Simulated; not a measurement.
Rock-salt BaO, treated with r²SCAN50 (plane waves, PAW).

Settings: plane-wave cutoff 520 eV, 8×8×8 k mesh, Fermi–Dirac smearing 0.01 eV, scalar-relativistic PAW data made under PBE.

The cell is scaled about its equilibrium volume:

| V (Å³/atom) | P (GPa) | direct gap at Γ (eV) | smallest gap on the k mesh (eV) |
|---|---|---|---|
| 19.720 | 4.82 | 9.116 | 5.930 |
| 20.239 | 2.25 | 8.878 | 6.040 |
| 20.788 | -0.11 | 8.640 | 6.144 |
| 21.276 | -1.94 | 8.438 | 6.226 |
| 21.795 | -3.64 | 8.235 | 6.304 |

The fundamental gap (6.14 eV at the equilibrium volume, on the SCF mesh) lies elsewhere than Γ–Γ.

Measured, for comparison: band gap 4.4 eV (temperature not stated, not corrected to a static lattice; as tabulated in Abedi et al. (2022), arXiv:2211.14644).

Spin–orbit coupling is not included.

The program is a first-principles code.
